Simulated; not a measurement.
# Al2H2 (triplet): trial inputs and their diagnosis at distance Al1–H3 = 1.712 Å

2 inputs are run for Al2H2 (triplet) as typed; the log has to tell whether the result can be used and what must change.

Method: the settings change from run to run; program: unnamed code, Gaussian basis.

20 further runs of the same task are left out: 16 that didn't finish, 4 set aside as unsound or not needed.

**1. The geometry**

The geometry derives from a PBE0/def2-TZVP stationary point (not a proven minimum). One bond is set to the value named and the two fragments are kept rigid.

4 atoms, charge 0, spin multiplicity 3.

Atoms are counted from 1 here; the program's logs count them from 0.

Bond lengths: Al1–Al2 2.300 Å, Al1–H3 1.712 Å, Al2–H4 1.575 Å. Angles: Al2–Al1–H3 180.0°, Al1–Al2–H4 180.0°.

**2. Input 1**

in.yaml

```yaml
crystal:
  periodic: [false, false, false]
  atoms:
    - {symbol: Al, position_ang: [0.000000, 0.000000, 1.115642]}
    - {symbol: Al, position_ang: [0.000000, 0.000000, -1.184370]}
    - {symbol: H, position_ang: [0.000000, 0.000000, 2.827642]}
    - {symbol: H, position_ang: [0.000000, 0.000000, -2.758913]}
basis:
  gaussian: {orbitals: cc-pVDZ}
magnetization: {spin_polarized: false, initial_magnetization: 2}
correlation: {method: sc_nevpt2, electrons: outside_noble_gas, active_space: {window: {electrons: 4, orbitals: 4}, states: [{multiplicity: 3, irrep: T2g, weights: [1]}]}}
scf: {lower_state_search: off}
```

The run is started by

```bash
dft run in.yaml --threads 1 --pin off --events-out ev --progress --plain --max-ram 2393MiB
```

The log of the run:

```text
Functional definition: HF
  name "HF"
  cite "Fock, Z. Phys. 61, 126 (1930) doi:10.1007/BF01340294"
  parent pbe
  exchange = exact_x
  correlation = 0
these checks for a lower state are left out or cut short: stability, starts, cluster_reference, orbital_swaps, neighbouring_geometries, increment
829 factors; integrals over basis functions are off by at most 1.4e-7 eV
mean field evaluation 1: about -13194.3294 eV, gradient 9.0e0 eV
mean field evaluation 2: about -13194.3320 eV, gradient 9.0e0 eV
mean field evaluation 4: about -13195.1559 eV, gradient 5.6e-1 eV
mean field evaluation 8: about -13195.1587 eV, gradient 6.2e-5 eV
mean field -13195.15873355 eV, -484.9131394580 hartree, gradient 2.6e-6 eV, S^2 2.000000; 0 other end points of the search recorded, 0 dependent functions left out
reference -13195.15873355 eV, -484.9131394580 hartree; 15, 13 occupied and 31, 33 virtual orbitals, 829 factors
Error: the irrep T2g is not accepted for these orbitals, which take A1, B1, B2, A2, or 1 to 4
```

Run time: 0.76 s. Hardware: 1 thread of AMD EPYC 7R43, shared host.

**Diagnosis.** The run stopped with an error. The symmetry label isn't in the molecule's group. Cure: name an irrep that the log lists.

**3. Input 2**

in.yaml

```yaml
crystal:
  periodic: [false, false, false]
  atoms:
    - {symbol: Al, position_ang: [0.000000, 0.000000, 1.115642]}
    - {symbol: Al, position_ang: [0.000000, 0.000000, -1.184370]}
    - {symbol: H, position_ang: [0.000000, 0.000000, 2.827642]}
    - {symbol: H, position_ang: [0.000000, 0.000000, -2.758913]}
basis:
  gaussian: {orbitals: cc-pVDZ, point_charges: [{charge: 0.50, position_ang: [3.303, -0.737, 0.439]}]}
magnetization: {spin_polarized: true, initial_magnetization: 8}
hamiltonian: {pseudopotentials: {relativity: scalar}}
correlation: {method: ccsd, electrons: outside_noble_gas, diis_vectors: 2}
output: {forces: true}
```

Same command.

The log of the run, cut to the lines that bear on the results:

```text
Functional definition: HF
  name "HF"
  cite "Fock, Z. Phys. 61, 126 (1930) doi:10.1007/BF01340294"
  parent pbe
[...]
448 factors; integrals over basis functions are off by at most 1.0e-3 eV
[...]
mean field -13202.74995050 eV, -485.1921115355 hartree, gradient 1.3e-6 eV, S^2 20.000017; 4 other end points of the search recorded, 0 dependent functions left out
determinant -13202.74995050 eV, -485.1921115355 hartree, with singles and doubles -13203.90928285 eV, -485.2347162137 hartree
determinant -13201.26573587 eV, -485.1375676541 hartree, with singles and doubles -13202.37503830 eV, -485.1783337664 hartree
determinant -13201.05910839 eV, -485.1299742343 hartree, with singles and doubles -13202.17763214 eV, -485.1710792238 hartree
10 core orbitals not correlated: weight in the atoms' cores, before any rotation towards them, 1.000 or more for the frozen orbitals, at most 0.000 for the correlated occupied ones
reference -13202.74995050 eV, -485.1921115355 hartree; 8, 0 occupied and 28, 36 virtual orbitals, 448 factors
second order -0.81853318 eV of doubles, -0.00000000 eV of singles
cycle   1  -1.15935504 eV  change   -2.3e-5 eV  update   9.4e-5
[...]
cycle   7  -1.15936523 eV  change    8.0e-8 eV  update   3.5e-7
[...]
Total energy: -13203.90931573 eV, -485.2347174220 hartree
Relativity: scalar
Atom 0 at     0.000000     0.000000     1.115642 Å, force     0.229746    -0.051263     3.464635 eV/Å
Atom 1 at     0.000000     0.000000    -1.184370 Å, force    -0.098542     0.021988    -2.281601 eV/Å
Atom 2 at     0.000000     0.000000     2.827642 Å, force    -0.031005     0.006918     2.736841 eV/Å
Atom 3 at     0.000000     0.000000    -2.758913 Å, force     0.038710    -0.008637    -3.955471 eV/Å
Dipole moment:    -0.274902     0.061339    -0.142771 e Å
```

It took 4.3 s on 1 thread of AMD EPYC 7R43, shared host.

**Diagnosis.** The run converged, which proves nothing about the input. Far too many unpaired electrons are asked for. Its energy belongs to the state of multiplicity 9, not to the triplet that was meant. To mend it, set initial_magnetization to that of the wanted state.

**4. How the runs ended**

```csv
input,level,ended,cause,time
1,"NEVPT2(4,4)/cc-pVDZ",stopped by an error,the symmetry label isn't in the molecule's group,0.76 s
2,CCSD on UHF/cc-pVDZ,converged,far too many unpaired electrons are asked for,4.3 s
```

1 stopped by an error, 1 converged. The input that converges on a wrong geometry or spin is the dangerous one: no error points at it, so geometry and ⟨S²⟩ have to be checked.
